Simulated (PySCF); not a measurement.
PySCF input (M06-L/def2-TZVPD):

```python
from pyscf import gto, scf, dft

mol = gto.M(
    atom='''
    F    -0.00000000   -0.00000000   -0.10164744
    H     0.00000000    0.00000000    0.91482694
    ''',
    basis='def2-tzvpd',
    charge=1,
    spin=1,
    symmetry='C2v',
    verbose=4,
)

mf = dft.UKS(mol, xc='m06l').density_fit(auxbasis='def2-universal-jkfit')
mf.grids.level = 4
mf.conv_tol = 1e-9
mf.max_cycle = 100
mf.max_memory = 1500
mf.kernel()
if not mf.converged:
    mf = mf.newton()
    mf.kernel(mf.make_rdm1())
mf.analyze()
```

Output:

```
PySCF version 2.14.0

[INPUT] verbose = 4
[INPUT] num. atoms = 2
[INPUT] num. electrons = 9
[INPUT] charge = 1
[INPUT] spin (= nelec alpha-beta = 2S) = 1
[INPUT] symmetry C2v subgroup None
[INPUT] Mole.unit = angstrom
[INPUT] Symbol           X                Y                Z      unit          X                Y                Z       unit  Magmom
[INPUT]  1 F      0.000000000000   0.000000000000  -0.101647440000 AA    0.000000000000   0.000000000000  -0.192085822863 Bohr   0.0
[INPUT]  2 H      0.000000000000   0.000000000000   0.914826940000 AA    0.000000000000   0.000000000000   1.728772367974 Bohr   0.0

nuclear repulsion = 4.68540574360566
point group symmetry = Coov, use subgroup C2v
symmetry origin: [ 0.00000000e+00  0.00000000e+00 -3.77945228e-09]
symmetry axis x: [1. 0. 0.]
symmetry axis y: [0. 1. 0.]
symmetry axis z: [0. 0. 1.]
num. orbitals of irrep A1 = 23
num. orbitals of irrep A2 = 4
num. orbitals of irrep B1 = 11
num. orbitals of irrep B2 = 11
number of shells = 19
number of NR pGTOs = 66
number of NR cGTOs = 49
basis = def2-tzvpd
ecp = {}

******** <class 'pyscf.df.df_jk.DFSymAdaptedUKS'> ********
method = DFSymAdaptedUKS
initial guess = minao
damping factor = 0
level_shift factor = 0
DIIS = <class 'pyscf.scf.diis.CDIIS'>
diis_start_cycle = 1
diis_space = 8
diis_damp = 0
SCF conv_tol = 1e-09
SCF conv_tol_grad = None
SCF max_cycles = 100
direct_scf = False
number electrons alpha = 5  beta = 4
XC library pyscf.dft.libxc version 7.1.2
    S. Lehtola, C. Steigemann, M. J. T. Oliveira, and M. A. L. Marques,  SoftwareX 7, 1–5 (2018)
XC functionals = m06l
    Y. Zhao and D. G. Truhlar,  J. Chem. Phys. 125, 194101 (2006)
    Y. Zhao and D. G. Truhlar,  J. Chem. Phys. 125, 194101 (2006)
    Y. Zhao and D. G. Truhlar,  Theor. Chem. Acc. 120, 215 (2008)
radial grids:
    Treutler-Ahlrichs [JCP 102, 346 (1995); DOI:10.1063/1.469408] (M4) radial grids

becke partition: Becke, JCP 88, 2547 (1988); DOI:10.1063/1.454033
pruning grids: <function nwchem_prune>
grids dens level: 4
symmetrized grids: C2v
atomic radii adjust function: <function treutler_atomic_radii_adjust>
small_rho_cutoff = 0
Freeze 0 electrons in irreps []
    9 free electrons in irreps A1 A2 B1 B2
Set gradient conv threshold to 3.16228e-05
tot grids = 44544
init E= -100.363872153736
alpha HOMO (B2) = -0.463887299592733  LUMO (A1) = -0.0185104916124175
beta  HOMO (B1) = -0.463887299592734  LUMO (B2) = -0.463887299592734

WARN: HOMO -0.463887299592733 >= LUMO -0.463887299592734

WARN: alpha-B1 HOMO -0.463887299592734 > system LUMO -0.463887299592734

WARN: alpha-B2 HOMO -0.463887299592733 > system LUMO -0.463887299592734

WARN: beta-B1 HOMO -0.463887299592734 > system LUMO -0.463887299592734

cycle= 1 E= -99.8522333539162  delta_E= 0.512  |g|= 0.322  |ddm|= 0.608
alpha HOMO (B1) = -1.02991146845705  LUMO (A1) = -0.413314054826664
beta  HOMO (B1) = -0.99036565304468  LUMO (B2) = -0.895131324494154
  HOMO = -0.990365653045  LUMO = -0.895131324494  gap/eV = 2.59146
cycle= 2 E= -99.8725405163739  delta_E= -0.0203  |g|= 0.286  |ddm|= 0.34
alpha HOMO (B1) = -0.919487561248877  LUMO (A1) = -0.372711474474897
beta  HOMO (B1) = -0.87881492123518  LUMO (B2) = -0.780708266123852
  HOMO = -0.878814921235  LUMO = -0.780708266124  gap/eV = 2.66962
cycle= 3 E= -99.8922932140876  delta_E= -0.0198  |g|= 0.0334  |ddm|= 0.11
alpha HOMO (B1) = -0.920639785201418  LUMO (A1) = -0.359716884801024
beta  HOMO (B1) = -0.877964313894441  LUMO (B2) = -0.772132138677634
  HOMO = -0.877964313894  LUMO = -0.772132138678  gap/eV = 2.87984
cycle= 4 E= -99.8926558458639  delta_E= -0.000363  |g|= 0.0123  |ddm|= 0.026
alpha HOMO (B1) = -0.917515370851148  LUMO (A1) = -0.359906576320626
beta  HOMO (B1) = -0.874297005609355  LUMO (B2) = -0.767279855500032
  HOMO = -0.874297005609  LUMO = -0.7672798555  gap/eV = 2.91208
cycle= 5 E= -99.8927041074348  delta_E= -4.83e-05  |g|= 0.00108  |ddm|= 0.00607
alpha HOMO (B1) = -0.917841988688995  LUMO (A1) = -0.359975419918911
beta  HOMO (B1) = -0.874386924129088  LUMO (B2) = -0.767312584042741
  HOMO = -0.874386924129  LUMO = -0.767312584043  gap/eV = 2.91364
cycle= 6 E= -99.8927047067084  delta_E= -5.99e-07  |g|= 0.00025  |ddm|= 0.000927
alpha HOMO (B1) = -0.917938295756451  LUMO (A1) = -0.359921216774509
beta  HOMO (B1) = -0.874407056581441  LUMO (B2) = -0.767333838320534
  HOMO = -0.874407056581  LUMO = -0.767333838321  gap/eV = 2.91361
cycle= 7 E= -99.8927047544571  delta_E= -4.77e-08  |g|= 4.57e-05  |ddm|= 0.000287
alpha HOMO (B1) = -0.917924032462029  LUMO (A1) = -0.359915513906095
beta  HOMO (B1) = -0.874387849941331  LUMO (B2) = -0.767318407995033
  HOMO = -0.874387849941  LUMO = -0.767318407995  gap/eV = 2.91351
cycle= 8 E= -99.8927047553785  delta_E= -9.21e-10  |g|= 2.69e-06  |ddm|= 3.48e-05
alpha HOMO (B1) = -0.917924939631697  LUMO (A1) = -0.359914662002495
beta  HOMO (B1) = -0.874388881024136  LUMO (B2) = -0.7673194602126
  HOMO = -0.874388881024  LUMO = -0.767319460213  gap/eV = 2.91351
Extra cycle  E= -99.8927047553807  delta_E= -2.27e-12  |g|= 2.31e-06  |ddm|= 3.13e-06
converged SCF energy = -99.8927047553807  <S^2> = 0.75342909  2S+1 = 2.0034262
**** SCF Summaries ****
Total Energy =                         -99.892704755380748
Nuclear Repulsion Energy =               4.685405743605658
One-electron Energy =                 -143.957001124582831
Two-electron Energy =                   39.378890625596433
Two-electron Coulomb Energy =           49.781178866175374
DFT Exchange-Correlation Energy =      -10.402288240578942
HOMO-LUMO gap [eV] =                     2.913507340640526
Wave-function symmetry = B2
alpha occupancy for each irrep:     A1   A2   B1   B2
                                     3    0    1    1
beta  occupancy for each irrep:     A1   A2   B1   B2
                                     3    0    1    0
**** MO energy ****
alpha MO #1 (A1 #1), energy= -25.1427819161642 occ= 1
alpha MO #2 (A1 #2), energy= -1.7569933747178 occ= 1
alpha MO #3 (A1 #3), energy= -1.0338793150442 occ= 1
alpha MO #4 (B2 #1), energy= -1.00804421957323 occ= 1
alpha MO #5 (B1 #1), energy= -0.917924939631697 occ= 1
alpha MO #6 (A1 #4), energy= -0.359914662002495 occ= 0
alpha MO #7 (B2 #2), energy= -0.146336250427051 occ= 0
alpha MO #8 (A1 #5), energy= -0.135803761560942 occ= 0
alpha MO #9 (B1 #2), energy= -0.129978448240557 occ= 0
alpha MO #10 (A1 #6), energy= -0.0825438124824326 occ= 0
alpha MO #11 (B2 #3), energy= -0.0261279104711282 occ= 0
alpha MO #12 (B1 #3), energy= -0.0179743611449343 occ= 0
alpha MO #13 (A1 #7), energy= 0.00268497057294326 occ= 0
alpha MO #14 (A1 #8), energy= 0.176545411786832 occ= 0
alpha MO #15 (A2 #1), energy= 0.17921983476459 occ= 0
alpha MO #16 (A1 #9), energy= 0.198315057201188 occ= 0
alpha MO #17 (B2 #4), energy= 0.30826266756366 occ= 0
alpha MO #18 (B1 #4), energy= 0.317315724243787 occ= 0
alpha MO #19 (B2 #5), energy= 0.361317311413359 occ= 0
alpha MO #20 (B1 #5), energy= 0.377063083614096 occ= 0
alpha MO #21 (A1 #10), energy= 0.378822660480054 occ= 0
alpha MO #22 (A1 #11), energy= 0.521991631745593 occ= 0
alpha MO #23 (A1 #12), energy= 0.667235333743086 occ= 0
alpha MO #24 (B2 #6), energy= 1.26713125748654 occ= 0
alpha MO #25 (B1 #6), energy= 1.28469104536301 occ= 0
alpha MO #26 (A1 #13), energy= 1.47215026690344 occ= 0
alpha MO #27 (A2 #2), energy= 1.68489046226255 occ= 0
alpha MO #28 (A1 #14), energy= 1.68778239700629 occ= 0
alpha MO #29 (B2 #7), energy= 1.90859253908795 occ= 0
alpha MO #30 (B1 #7), energy= 1.95864686118105 occ= 0
alpha MO #31 (A1 #15), energy= 2.26668546356838 occ= 0
alpha MO #32 (A1 #16), energy= 2.52515733467656 occ= 0
alpha MO #33 (B2 #8), energy= 2.75268575898066 occ= 0
alpha MO #34 (B1 #8), energy= 2.83788755508291 occ= 0
alpha MO #35 (A1 #17), energy= 3.32209568049576 occ= 0
alpha MO #36 (A1 #18), energy= 3.88779219787472 occ= 0
alpha MO #37 (B2 #9), energy= 6.39199105767623 occ= 0
alpha MO #38 (B1 #9), energy= 6.39249680327975 occ= 0
alpha MO #39 (A1 #19), energy= 6.39458853649274 occ= 0
alpha MO #40 (A2 #3), energy= 6.39765678734259 occ= 0
alpha MO #41 (B2 #10), energy= 6.55038208150273 occ= 0
alpha MO #42 (B1 #10), energy= 6.6219092797267 occ= 0
alpha MO #43 (A1 #20), energy= 6.9146488528655 occ= 0
alpha MO #44 (A1 #21), energy= 7.89137451686738 occ= 0
alpha MO #45 (A2 #4), energy= 7.89211993324461 occ= 0
alpha MO #46 (B2 #11), energy= 7.98616722741015 occ= 0
alpha MO #47 (B1 #11), energy= 8.07028265163803 occ= 0
alpha MO #48 (A1 #22), energy= 8.54966636083952 occ= 0
alpha MO #49 (A1 #23), energy= 56.456059635739 occ= 0
beta  MO #1 (A1 #1), energy= -25.1110659060488 occ= 1
beta  MO #2 (A1 #2), energy= -1.62761617481863 occ= 1
beta  MO #3 (A1 #3), energy= -0.992302929909151 occ= 1
beta  MO #4 (B1 #1), energy= -0.874388881024136 occ= 1
beta  MO #5 (B2 #1), energy= -0.7673194602126 occ= 0
beta  MO #6 (A1 #4), energy= -0.35472101010005 occ= 0
beta  MO #7 (B1 #2), energy= -0.128163192219068 occ= 0
beta  MO #8 (A1 #5), energy= -0.126849283117388 occ= 0
beta  MO #9 (B2 #2), energy= -0.115131228107733 occ= 0
beta  MO #10 (A1 #6), energy= -0.085224466030495 occ= 0
beta  MO #11 (B1 #3), energy= -0.0201737449389386 occ= 0
beta  MO #12 (B2 #3), energy= -0.013981777708952 occ= 0
beta  MO #13 (A1 #7), energy= -0.00546997988490006 occ= 0
beta  MO #14 (A1 #8), energy= 0.173448211602583 occ= 0
beta  MO #15 (A2 #1), energy= 0.177755099092299 occ= 0
beta  MO #16 (A1 #9), energy= 0.197546280907421 occ= 0
beta  MO #17 (B2 #4), energy= 0.307113717632306 occ= 0
beta  MO #18 (B1 #4), energy= 0.312665593046986 occ= 0
beta  MO #19 (B1 #5), energy= 0.373597382598329 occ= 0
beta  MO #20 (A1 #10), energy= 0.381160713149349 occ= 0
beta  MO #21 (B2 #5), energy= 0.384077487685386 occ= 0
beta  MO #22 (A1 #11), energy= 0.541325581913377 occ= 0
beta  MO #23 (A1 #12), energy= 0.676290745699013 occ= 0
beta  MO #24 (B2 #6), energy= 1.25298359498491 occ= 0
beta  MO #25 (B1 #6), energy= 1.27148353135468 occ= 0
beta  MO #26 (A1 #13), energy= 1.48490676672707 occ= 0
beta  MO #27 (A2 #2), energy= 1.7421337499456 occ= 0
beta  MO #28 (A1 #14), energy= 1.7742104716998 occ= 0
beta  MO #29 (B1 #7), energy= 1.96043786849516 occ= 0
beta  MO #30 (B2 #7), energy= 1.96142984024515 occ= 0
beta  MO #31 (A1 #15), energy= 2.22932875256127 occ= 0
beta  MO #32 (A1 #16), energy= 2.51277537038574 occ= 0
beta  MO #33 (B1 #8), energy= 2.81202240647709 occ= 0
beta  MO #34 (B2 #8), energy= 2.88219198203799 occ= 0
beta  MO #35 (A1 #17), energy= 3.32691346574057 occ= 0
beta  MO #36 (A1 #18), energy= 3.88881734920674 occ= 0
beta  MO #37 (A2 #3), energy= 6.44223363112658 occ= 0
beta  MO #38 (A1 #19), energy= 6.45774226043174 occ= 0
beta  MO #39 (B2 #9), energy= 6.47533492352192 occ= 0
beta  MO #40 (B1 #9), energy= 6.48979395491735 occ= 0
beta  MO #41 (B1 #10), energy= 6.60044509295849 occ= 0
beta  MO #42 (B2 #10), energy= 6.60515932381214 occ= 0
beta  MO #43 (A1 #20), energy= 6.93701675572485 occ= 0
beta  MO #44 (A2 #4), energy= 7.95116863440028 occ= 0
beta  MO #45 (B1 #11), energy= 8.05833008181207 occ= 0
beta  MO #46 (A1 #21), energy= 8.06407067466621 occ= 0
beta  MO #47 (B2 #11), energy= 8.06868063480923 occ= 0
beta  MO #48 (A1 #22), energy= 8.55000255090089 occ= 0
beta  MO #49 (A1 #23), energy= 56.4635449216003 occ= 0
 ** Mulliken pop alpha/beta on meta-lowdin orthogonal AOs **
 ** Mulliken pop       alpha | beta **
pop of  0 F 1s        0.99999 | 0.99999
pop of  0 F 2s        0.95028 | 0.94031
pop of  0 F 3s        0.00076 | 0.00017
pop of  0 F 4s        0.00017 | 0.00027
pop of  0 F 5s        0.00006 | 0.00012
pop of  0 F 6s        0.00002 | 0.00004
pop of  0 F 2px       0.99189 | 0.99392
pop of  0 F 2py       0.98742 | 0.00000
pop of  0 F 2pz       0.85100 | 0.83437
pop of  0 F 3px       0.00501 | 0.00301
pop of  0 F 3py       0.00899 | 0.00000
pop of  0 F 3pz       0.00592 | 0.00447
pop of  0 F 4px       0.00016 | 0.00022
pop of  0 F 4py       0.00005 | 0.00000
pop of  0 F 4pz       0.00096 | 0.00099
pop of  0 F 5px       0.00001 | 0.00002
pop of  0 F 5py       0.00010 | 0.00000
pop of  0 F 5pz       0.00004 | 0.00001
pop of  0 F 3dxy      0.00000 | 0.00000
pop of  0 F 3dyz      0.00079 | 0.00000
pop of  0 F 3dz^2     0.00345 | 0.00342
pop of  0 F 3dxz      0.00081 | 0.00088
pop of  0 F 3dx2-y2    0.00022 | 0.00014
pop of  0 F 4dxy      0.00000 | 0.00000
pop of  0 F 4dyz      0.00021 | 0.00000
pop of  0 F 4dz^2     0.00081 | 0.00068
pop of  0 F 4dxz      0.00024 | 0.00027
pop of  0 F 4dx2-y2    0.00000 | 0.00001
pop of  0 F 5dxy      0.00000 | 0.00000
pop of  0 F 5dyz      0.00007 | 0.00000
pop of  0 F 5dz^2     0.00001 | 0.00002
pop of  0 F 5dxz      0.00008 | 0.00009
pop of  0 F 5dx2-y2    0.00000 | 0.00000
pop of  0 F 4f-3      0.00004 | 0.00000
pop of  0 F 4f-2      0.00000 | 0.00000
pop of  0 F 4f-1      0.00000 | 0.00000
pop of  0 F 4f+0      0.00010 | 0.00019
pop of  0 F 4f+1      0.00001 | 0.00003
pop of  0 F 4f+2      0.00002 | 0.00000
pop of  0 F 4f+3      0.00004 | 0.00000
pop of  1 H 1s        0.17395 | 0.20169
pop of  1 H 2s        0.00656 | 0.00757
pop of  1 H 3s        0.00473 | 0.00476
pop of  1 H 2px       0.00001 | 0.00002
pop of  1 H 2py       0.00016 | 0.00000
pop of  1 H 2pz       0.00064 | 0.00060
pop of  1 H 3px       0.00174 | 0.00155
pop of  1 H 3py       0.00217 | 0.00000
pop of  1 H 3pz       0.00030 | 0.00019
In total             5.00000 | 4.00000
 ** Mulliken atomic charges   ( Nelec_alpha | Nelec_beta ) **
charge of  0F =      0.40662  (     4.80976      3.78363 )
charge of  1H =      0.59338  (     0.19024      0.21637 )

WARN: System has nonzero charge 1; the dipole moment is origin-dependent.
Location of origin: [0. 0. 0.]

Dipole moment(X, Y, Z, Debye):  0.00000,  0.00000,  2.35431
```
